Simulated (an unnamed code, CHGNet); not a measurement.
**Wurtzite CdSe, formation enthalpy**

Reference value: -0.75 eV/atom (measured, 298 K, not corrected to a static lattice; as tabulated in Zhang et al. (2018), doi:10.1038/s41524-018-0065-z).

| level (code) | value (eV/atom) |
|---|---|
| CHGNet-r²SCAN | -0.736 |
| LDA (unnamed code) | -0.545 |
| PBE (unnamed code) | ? |
| PBE-D3(BJ) (unnamed code) | -0.557 |
| PBEsol-D3(BJ) (unnamed code) | -0.487 |
| rVV10 (unnamed code) | -0.570 |
| r²SCAN-D4 (unnamed code) | -0.749 |
| B3LYP (VWN-RPA form) (unnamed code) | -0.800 |
| HSE06 (unnamed code) | -0.759 |
| PBE0 (unnamed code) | ? |
| r²SCAN0 (unnamed code) | ? |
| Hartree–Fock (unnamed code) | ? |

**Question.** What belongs in the gaps?

**Answer.** 
- PBE (unnamed code), value (eV/atom): -0.632
- PBE0 (unnamed code), value (eV/atom): -0.766
- r²SCAN0 (unnamed code), value (eV/atom): -0.860
- Hartree–Fock (unnamed code), value (eV/atom): -1.227

Differences against the reference: CHGNet-r²SCAN +0.014 eV/atom, LDA +0.205 eV/atom, PBE +0.118 eV/atom, PBE-D3(BJ) +0.193 eV/atom, PBEsol-D3(BJ) +0.263 eV/atom, rVV10 +0.180 eV/atom, r²SCAN-D4 +0.001 eV/atom, B3LYP (VWN-RPA form) -0.050 eV/atom, HSE06 -0.009 eV/atom, PBE0 -0.016 eV/atom, r²SCAN0 -0.110 eV/atom, Hartree–Fock -0.477 eV/atom.

Once the reference is moved by up to 0.030 eV/atom (a margin picked here for doubts on the reference and the settings, and for temperature and zero-point motion) and values within 0.010 eV/atom count as equal, the nearest can be r²SCAN-D4 (+0.001 eV/atom), HSE06 (-0.009 eV/atom), CHGNet-r²SCAN (+0.014 eV/atom), PBE0 (-0.016 eV/atom) or B3LYP (VWN-RPA form) (-0.050 eV/atom). Among them Hartree–Fock (-0.477 eV/atom) misses by most. Within 0.3 eV/atom: CHGNet-r²SCAN, LDA, PBE, PBE-D3(BJ), PBEsol-D3(BJ), rVV10, r²SCAN-D4, B3LYP (VWN-RPA form), HSE06, PBE0, r²SCAN0.

The reference isn't brought to a static lattice, while the calculations are for one, so the differences are not the levels' errors alone.  HSE06: exact exchange on metals is sensitive to the k mesh and can open a false gap. HSE06: the run warned that the count of filled bands differs between k points. Each level is taken at its own relaxed cell. Cutoffs and k meshes differ between the levels. The unnamed code's density-functional and Hartree–Fock values are scalar-relativistic unless marked +SOC, with PAW data made under PBE.

Machine-learned potentials (CHGNet-r²SCAN) are trained on DFT data: a solid inside that data is no test of them.

Differences are worked out from the printed values.
